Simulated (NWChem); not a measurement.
# C2H2 (acetylene) at B3LYP/6-31G(d) (spherical functions)

What is the vertical ionisation energy of C2H2 (acetylene) at B3LYP/6-31G* (spherical functions)? 

Program for the calculation: NWChem 7.3.0.

1 further run of the same task is left out (set aside as unsound or not needed).

**Experimental background.**

NIST CCCBDB quotes, for the gas: vertical ionisation energy 11.49 eV.

How close the calculation comes is told below.

### 1 The system as given

The species is C2H2 (4 atoms), meant as a singlet with charge 0. SMILES: `C#C`. The coordinates come from a PBE0-D4/def2-TZVP relaxation.

Bond lengths: C1–C2 1.197 Å, C1–H3 1.065 Å, C2–H4 1.065 Å. Angles: C1–C2–H4 180.0°, C2–C1–H3 180.0°.

### 2 A single-point energy at B3LYP/6-31G(d) (spherical functions)

Contents of job.nw:

```
start job
title "C2H2"
memory 2200 mb

geometry units angstrom noautosym nocenter noautoz
   C        0.155500      -0.542100       0.200400
   C       -0.155500       0.542100      -0.200400
   H        0.432200      -1.506500       0.556900
   H       -0.432200       1.506500      -0.556900
end

basis spherical bse
   * library 6-31G*
end

dft
   xc b3lyp
   mult 1
   grid medium
   convergence energy 1e-08
   maxiter 100
   mulliken
   print low
end

task dft energy
```

The run is started by

```
$ nwchem job.nw > job.out
```

Output:

```text
[...]
 d= 0,ls=0.0,diis     1    -77.2991969449 -1.02D+02  1.37D-02  1.91D-01     0.1
[...]
 d= 0,ls=0.0,diis     7    -77.3236614092 -8.19D-11  3.27D-08  2.18D-13     0.5
         Total DFT energy =      -77.323661409249
      One electron energy =     -152.163391749003
           Coulomb energy =       61.518008440607
    Exchange-Corr. energy =      -11.523684711822
 Nuclear repulsion energy =       24.845406610968
[...]
      Total Density - Mulliken Population Analysis
     ---------------------------------------------
    Atom       Charge   Shell Charges
 -----------   ------   -------------------------------------------------------
    1 C    6     6.19   2.00  0.69  2.00  0.56  0.91  0.02
    2 C    6     6.19   2.00  0.69  2.00  0.56  0.91  0.02
    3 H    1     0.81   0.51  0.30
    4 H    1     0.81   0.51  0.30
[...]
```

Run time: 1.1 s. Hardware: 1 thread of Intel Xeon 6975P-C (Granite Rapids), shared host; peak memory 0.1 GiB.

### 3 The doublet cation, same level

Contents of c2h2.nw:

```
start c2h2
memory 2200 mb
charge 1
geometry units angstrom noautosym nocenter noautoz
  C      0.155500    -0.542100     0.200400
  C     -0.155500     0.542100    -0.200400
  H      0.432200    -1.506500     0.556900
  H     -0.432200     1.506500    -0.556900
end
basis "ao basis" spherical bse
  * library 6-31G*
end
dft
  xc b3lyp
  mult 2
  grid medium
  convergence energy 1e-08
  maxiter 100
  mulliken
  noprint "final vectors analysis"
end
task dft energy
```

The run is started by

```
$ nwchem c2h2.nw > c2h2.out
```

Output:

```text
[...]
          Wavefunction type:  spin polarized.
          No. of atoms     :     4
          No. of electrons :    13
[...]
          Charge           :     1
          Spin multiplicity:     2
[...]
          AO basis - number of functions:    32
[...]
              XC Information
              --------------
                         B3LYP Method XC Potential
                     Hartree-Fock (Exact) Exchange  0.200
                        Slater Exchange Functional  0.800 local
                    Becke 1988 Exchange Functional  0.720 non-local
              Lee-Yang-Parr Correlation Functional  0.810
                  VWN I RPA Correlation Functional  0.190 local
[...]
 d= 0,ls=0.0,diis     1    -76.8746417483 -1.02D+02  8.82D-03  9.00D-02     0.2
[...]
 d= 0,ls=0.0,diis     7    -76.9141707752 -8.02D-09  9.71D-08  1.90D-11     0.8
[...]
         Total DFT energy =      -76.914170775247
      One electron energy =     -146.978807607321
           Coulomb energy =       56.436458811211
    Exchange-Corr. energy =      -11.217228590105
 Nuclear repulsion energy =       24.845406610968
[...]
      Total Density - Mulliken Population Analysis
     ---------------------------------------------
    Atom       Charge   Shell Charges
 -----------   ------   -------------------------------------------------------
    1 C    6     5.86   2.00  0.77  1.89  0.56  0.62  0.03
    2 C    6     5.86   2.00  0.77  1.89  0.56  0.62  0.03
    3 H    1     0.64   0.48  0.16
    4 H    1     0.64   0.48  0.16
[...]
      <S2> =      0.7515 (Exact =     0.7500)
[...]
```

It took 1.3 s on 1 thread of Intel Xeon 6975P-C (Granite Rapids), shared host; peak memory 0.11 GiB.

### 4 What came out

At B3LYP/6-31G* (spherical functions):

```
                                          quantity         value
                        singlet C2H2: total energy  -77.32366 Eh
                      doublet cation: total energy  -76.91417 Eh
                              doublet cation: ⟨S²⟩         0.751
vertical ionisation energy (to the doublet cation)     11.143 eV
```

What this shows: Removing an electron at fixed nuclei costs 11.14 eV (1075 kJ/mol). The measured vertical value is 11.49 eV (NIST CCCBDB): this level is 0.35 eV (3 %) too low. Mulliken charges (singlet C2H2) run from -0.19 on C1 to +0.19 on H3; they depend strongly on the basis.
